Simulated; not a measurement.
According to r²SCAN (plane waves, PAW), Ni in the fcc (Cu type) structure (Fm-3m) relaxes to a = 3.480 Å. Ni has 12 nearest neighbours from 2.46 Å (cuboctahedral).

Electronic character: metallic (no gap). The magnetic state found is ferromagnetic. The net moment is 0.75 μB per atom.

An equation-of-state fit gives a bulk modulus of 216 GPa.

Measured, for comparison: a (Å) 3.508 [static lattice; 0 K; as given in Daniel Mejia-Rodriguez, S. B. Trickey, Physical review. B. (2018), arXiv:1807.09216] against 3.480; B₀ (GPa) 192 [static lattice; 0 K; as given in Daniel Mejia-Rodriguez, S. B. Trickey, Physical review. B. (2018), arXiv:1807.09216] against 216. The calculation is for a static lattice.

The r²SCAN relaxation kept the symmetry of its start. The final state is ferromagnetic, chosen from 2 collinear starts compared on coarse meshes (ties went to the first, and starts can fall back to one state), not a proven ground state. Textbook magnetic order: ferromagnetic. Other orbital occupations within this spin state were not tried. For itinerant 3d metals, meta-GGAs of the SCAN family and hybrids are commonly reported to give too large moments.

Potentials: the earlier of the program's two PAW sets. The files were generated under PBE; for other functionals the program regenerates the frozen cores, and for LDA and PBEsol the local potential too.
